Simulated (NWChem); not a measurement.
# BLYP/6-311+G(d,p) run of PF3 (phosphorus trifluoride)

Wanted: energy and forces of PF3 (phosphorus trifluoride). Input form: an ASE script.

Program for the calculation: NWChem 7.3.0.

1 further run of the same task is left out (set aside as unsound or not needed).

**What was measured.**

From NIST CCCBDB, for the gas: dipole moment 1.03 D.

The results are compared with them further down.

## 1. Starting point

PF3: 4 atoms, total charge 0, spin state singlet. SMILES: `FP(F)F`. The coordinates come from a PBE0-D4/def2-TZVP relaxation.

Bond lengths: F1–P2 1.572 Å, P2–F3 1.572 Å, P2–F4 1.572 Å. Angles: F1–P2–F3 97.6°, F1–P2–F4 97.6°, F3–P2–F4 97.6°.

## 2. Energy and gradient at BLYP/6-311+G(d,p)

The input, calc.xyz:

```xyz
4
F3P BLYP
F      0.834400    -0.663200     0.874500
P     -0.297500     0.314600     0.392300
F     -1.061900    -0.696500    -0.536900
F      0.525000     1.045200    -0.730000
```

The input, run.py:

```python
from ase.io import read
from ase.calculators.nwchem import NWChem

system = read('calc.xyz')

calc = NWChem(
    label='calc',
    theory='dft',
    memory='2200 mb',
    basis='6-311+G**',
    basispar='spherical bse',
    dft={'xc': 'becke88 lyp', 'mult': '1', 'grid': 'fine', 'convergence': 'energy 1e-08', 'iterations': '100', 'mulliken': None},
)
system.calc = calc

forces = system.get_forces()
e = system.get_potential_energy()
print(f"E = {e:.6f} eV")
print("forces (eV/A):")
for s, f in zip(system.symbols, forces):
    print(f"{s:2s} {f[0]:10.5f} {f[1]:10.5f} {f[2]:10.5f}")
print("dipole (e A):", system.get_dipole_moment().round(4))
```

Started as:

```bash
$ export ASE_NWCHEM_COMMAND="nwchem PREFIX.nwi > PREFIX.nwo"
$ python run.py
```

The log of the run:

```text
E = -17444.079231 eV
forces (eV/A):
F     1.44049   -1.23290    0.71837
P    -1.39858    1.47643    1.84127
F    -1.07205   -1.27537   -1.15113
F     1.03014    1.03189   -1.40855
dipole (e A): [-0.1347  0.1425  0.1778]
```

The calculator wrote calc.nwi:

```
title "calc"

permanent_dir calc

scratch_dir calc

start calc

geometry units angstrom nocenter noautosym noautoz
  F  8.3440000000000003e-01 -6.6320000000000001e-01 8.7450000000000006e-01
  P  -2.9749999999999999e-01 3.1459999999999999e-01 3.9229999999999998e-01
  F  -1.0619000000000001e+00 -6.9650000000000001e-01 -5.3690000000000004e-01
  F  5.2500000000000002e-01 1.0451999999999999e+00 -7.2999999999999998e-01
end

memory 2200 mb

basis spherical bse noprint
   * library 6-311+G**
end

dft
  xc becke88 lyp
  mult 1
  grid fine
  convergence energy 1e-08
  iterations 100
  mulliken
end

task dft gradient
```

calc.nwo (excerpt; [...] marks lines left out):

```text
[...]
         Total DFT energy =     -641.058092937547
[...]
  wavefunction    = closed shell
                         DFT ENERGY GRADIENTS
    atom               coordinates                        gradient
                 x          y          z           x          y          z
   1 F       1.576787  -1.253266   1.652565   -0.028013   0.023976  -0.013970
   2 P      -0.562193   0.594508   0.741340    0.027198  -0.028712  -0.035807
   3 F      -2.006700  -1.316194  -1.014594    0.020848   0.024802   0.022386
   4 F       0.992106   1.975142  -1.379500   -0.020033  -0.020067   0.027392
[...]
```

It took 11 s on 1 thread of Intel Xeon 6975P-C (Granite Rapids), shared host; peak memory 0.12 GiB.

## 3. What came out

Level: BLYP/6-311+G**.

```
                quantity          value
            total energy  -641.05809 Eh
           dipole moment         1.27 D
             HOMO energy       -7.98 eV
             LUMO energy       -1.38 eV
           HOMO–LUMO gap        6.59 eV
largest force on an atom     2.743 eV/Å
```

What this shows: Mulliken charges run from -0.21 on F1 to +0.63 on P2; in a basis this large or diffuse they mean little. The largest force is 2.74 eV/Å: the shape isn't a stationary point for this species at this level. The measured dipole moment is 1.03 D (NIST CCCBDB); the computed value is 0.24 D (23 %) too high.
